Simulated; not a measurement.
# CH₂Li (doublet): inputs that go wrong at scale of all distances = 2.032

4 inputs are run for CH₂Li (doublet) as typed; the log has to tell whether the result can be used and what must change.

The runs use an electronic-structure code, Gaussian basis; the settings change from run to run.

35 further runs of the same task are left out: 19 for a known fault of the program, 13 that didn't finish, 3 set aside as unsound or not needed.

### 1 What is computed

The geometry derives from a PBE0/def2-TZVP stationary point (not a proven minimum). All distances are scaled together.

4 atoms, charge 0, spin multiplicity 2.

Atoms are counted from 1 here; the program's logs count them from 0.

No contacts short enough for the rule that draws bonds.

Geometry (Å):

```xyz
4
CH2Li
C     0.0000    0.0000    1.1542
Li    0.0000    0.0000   -2.7249
H     0.0000    1.7804    2.5056
H     0.0000   -1.7804    2.5056
```

### 2 Try 1

Contents of in.yaml:

```yaml
crystal:
  periodic: [false, false, false]
  atoms:
    - {symbol: C, position_ang: [0.000000, 0.000000, 1.154197]}
    - {symbol: Li, position_ang: [0.000000, 0.000000, -2.724921]}
    - {symbol: H, position_ang: [0.000000, 1.780357, 2.505589]}
    - {symbol: H, position_ang: [0.000000, -1.780357, 2.505589]}
basis:
  gaussian: {orbitals: x2c-TZVPPall}
magnetization: {spin_polarized: false, initial_magnetization: 1}
correlation: {active_space: {ras: {orbitals: [5, 1, 72], electrons: 11, max_holes: 2, max_particles: 2}, fixed_orbitals: true}}
scf: {lower_state_search: off}
output: {forces: true}
```

Launch:

```
$ dft run in.yaml --threads 1 --pin off --events-out ev --progress --plain --max-ram 2393MiB
```

The program printed:

```text
Functional definition: HF
  name "HF"
  cite "Fock, Z. Phys. 61, 126 (1930) doi:10.1007/BF01340294"
  parent pbe
  exchange = exact_x
  correlation = 0
these checks for a lower state are left out or cut short: starts, cluster_reference, orbital_swaps, neighbouring_geometries, increment
476 factors; integrals over basis functions are off by at most 1.2e-3 eV
mean field evaluation 1: about -1251.7661 eV, gradient 8.6e0 eV
mean field evaluation 2: about -1251.7684 eV, gradient 8.6e0 eV
mean field evaluation 4: about -1251.9178 eV, gradient 1.1e1 eV
mean field evaluation 8: about -1251.9177 eV, gradient 1.1e1 eV
mean field evaluation 16: about -1252.5229 eV, gradient 2.6e-6 eV
mean field -1252.52294945 eV, -46.0293694018 hartree, gradient 2.6e-6 eV, S^2 0.750000; 0 other end points of the search recorded, 0 dependent functions left out
reference -1252.52294945 eV, -46.0293694018 hartree; 6, 5 occupied and 72, 73 virtual orbitals, 476 factors
Error: with the densities for the forces the run needs 2.90 GiB of the host's memory, and 2.33 GiB are given
refused for memory
```

Run time: 0.33 s. Hardware: 1 thread of Arm Neoverse V2, shared host.

What is wrong: The program refused it for memory. The method needs more than --max-ram allows. Cure: a smaller space or basis, or more memory.

### 3 Try 2

Contents of in.yaml:

```yaml
crystal:
  periodic: [false, false, false]
  atoms:
    - {symbol: C, position_ang: [0.000000, 0.000000, 1.154197]}
    - {symbol: Li, position_ang: [0.000000, 0.000000, -2.724921]}
    - {symbol: H, position_ang: [0.000000, 1.780357, 2.505589]}
    - {symbol: H, position_ang: [0.000000, -1.780357, 2.505589]}
basis:
  gaussian: {orbitals: def2-mTZVP}
magnetization: {spin_polarized: false, initial_magnetization: 1}
correlation: {method: sc_nevpt2, electrons: outside_noble_gas, active_space: {window: {electrons: 5, orbitals: 3}}}
output: {forces: true}
```

Launched as before.

The program printed:

```text
Functional definition: HF
  name "HF"
  cite "Fock, Z. Phys. 61, 126 (1930) doi:10.1007/BF01340294"
  parent pbe
  exchange = exact_x
  correlation = 0
348 factors; integrals over basis functions are off by at most 4.1e-4 eV
mean field evaluation 1: about -1251.3127 eV, gradient 8.0e0 eV
mean field evaluation 2: about -1251.3135 eV, gradient 8.0e0 eV
mean field evaluation 4: about -1251.4946 eV, gradient 1.0e1 eV
mean field evaluation 8: about -1251.4946 eV, gradient 1.0e1 eV
mean field evaluation 16: about -1252.0110 eV, gradient 2.1e-6 eV
mean field evaluation 32: about -1251.1908 eV, gradient 2.6e-2 eV
mean field evaluation 64: about -1251.1908 eV, gradient 2.0e-6 eV
mean field evaluation 96: about -1249.7845 eV, gradient 2.1e0 eV
mean field evaluation 128: about -1251.1863 eV, gradient 5.5e-1 eV
mean field -1252.01101002 eV, -46.0105559745 hartree, gradient 2.1e-6 eV, S^2 0.750000; 9 other end points of the search recorded, 0 dependent functions left out
reference -1252.01101002 eV, -46.0105559745 hartree; 6, 5 occupied and 27, 28 virtual orbitals, 348 factors
state -1252.01101002 eV, -46.0105559745 hartree
state -1252.01101002 eV, -46.0105559745 hartree; corrected -1255.33044080 eV, -46.1325428058 hartree
state -1251.19080627 eV, -45.9804140429 hartree
state -1251.19080627 eV, -45.9804140429 hartree; corrected -1254.93869450 eV, -46.1181463949 hartree
state -1252.01101002 eV, -46.0105559745 hartree; corrected -1255.33044080 eV, -46.1325428058 hartree
state -1251.41417550 eV, -45.9886227107 hartree
state -1251.41417550 eV, -45.9886227107 hartree; corrected -1254.58593320 eV, -46.1051826563 hartree
state -1252.01101002 eV, -46.0105559745 hartree; corrected -1255.33044080 eV, -46.1325428058 hartree
WARN: 2 active orbitals are nearly empty or full. The corrections depend on them more than the energy does, and are more stable in an active space without them
the calculation of the forces begins
Error: an active orbital is full or empty, and SC-NEVPT2 has no forces then: leave it out of the active space
```

Wall time 0.78 s (1 thread of Arm Neoverse V2, shared host).

What is wrong: The run stopped with an error. It says: «an active orbital is full or empty, and SC-NEVPT2 has no forces then: leave it out of the active space». Cure: drop the forces, or choose an active space whose orbitals are all partly filled.

### 4 Try 3

Contents of in.yaml:

```yaml
crystal:
  periodic: [false, false, false]
  atoms:
    - {symbol: C, position_ang: [0.000000, 0.000000, 1.154197]}
    - {symbol: Li, position_ang: [0.000000, 0.000000, -2.724921]}
    - {symbol: H, position_ang: [0.000000, 1.780357, 2.505589]}
    - {symbol: H, position_ang: [0.000000, -1.780357, 2.505589]}
basis:
  gaussian: {orbitals: cc-pVDZ}
magnetization: {spin_polarized: false, initial_magnetization: 1}
correlation: {method: sc_nevpt2, electrons: all, active_space: {window: {electrons: 2, orbitals: 200}}}
```

Launched as before.

The program printed:

```text
Functional definition: HF
  name "HF"
  cite "Fock, Z. Phys. 61, 126 (1930) doi:10.1007/BF01340294"
  parent pbe
  exchange = exact_x
  correlation = 0
347 factors; integrals over basis functions are off by at most 9.0e-4 eV
mean field evaluation 1: about -1250.9108 eV, gradient 9.5e0 eV
mean field evaluation 2: about -1250.9126 eV, gradient 9.5e0 eV
mean field evaluation 4: about -1251.0329 eV, gradient 1.2e1 eV
mean field evaluation 8: about -1251.0329 eV, gradient 1.2e1 eV
mean field evaluation 16: about -1251.7591 eV, gradient 2.4e-6 eV
mean field evaluation 32: about -1251.0850 eV, gradient 2.0e-1 eV
mean field evaluation 64: about -1249.3299 eV, gradient 7.3e-1 eV
mean field evaluation 96: about -1249.5605 eV, gradient 3.3e-1 eV
mean field evaluation 128: about -1251.0760 eV, gradient 1.4e0 eV
mean field -1251.75908253 eV, -46.0012978102 hartree, gradient 2.4e-6 eV, S^2 0.750000; 10 other end points of the search recorded, 0 dependent functions left out
reference -1251.75908253 eV, -46.0012978102 hartree; 6, 5 occupied and 32, 33 virtual orbitals, 347 factors
Error: 2 electrons in 200 orbitals form no window around the highest filled level of the reference
```

Wall time 0.48 s (1 thread of Arm Neoverse V2, shared host).

What is wrong: The run stopped with an error. The active window can't be built from these electrons and orbitals. To mend it, choose counts that fit the spin, the electrons and the basis.

### 5 Try 4

Contents of in.yaml:

```yaml
crystal:
  periodic: [false, false, false]
  atoms:
    - {symbol: C, position_ang: [0.000000, 0.000000, 1.154197]}
    - {symbol: Li, position_ang: [0.000000, 0.000000, -2.724921]}
    - {symbol: H, position_ang: [0.000000, 1.780357, 2.505589]}
    - {symbol: H, position_ang: [0.000000, -1.780357, 2.505589]}
basis:
  gaussian: {orbitals: def2-mTZVP, fitting: {mean_field: def2-universal-jkfit}}
magnetization: {spin_polarized: false, initial_magnetization: 1}
correlation: {method: sc_nevpt2, electrons: outside_noble_gas, active_space: {window: {electrons: 3, orbitals: 3}, states: [{multiplicity: 2, weights: [1, 1]}], root: 2}}
scf: {lower_state_search: off}
```

Same command.

The program printed:

```text
Error: the active space averages no state 2, counted from zero
```

Wall time 0.03 s (1 thread of Arm Neoverse V2, shared host).

**Diagnosis.** The run was refused. The root asked for lies beyond the states averaged. Cure: average more states or name a lower root.

### 6 Summary

```csv
try,level,ended,cause,time
1,CISD/x2c-TZVPPall,out of memory,the method needs more than --max-ram allows,0.33 s
2,"NEVPT2(5,3)/def2-mTZVP",stopped by an error,"an active orbital is full or empty, and SC-NEVPT2 has no forces then: leave it out of the active space",0.78 s
3,"NEVPT2(2,200)/cc-pVDZ",stopped by an error,the active window can't be built from these electrons and orbitals,0.48 s
4,"NEVPT2(3,3)/def2-mTZVP",refused,the root asked for lies beyond the states averaged,0.03 s
```

1 out of memory, 2 stopped by an error, 1 refused.
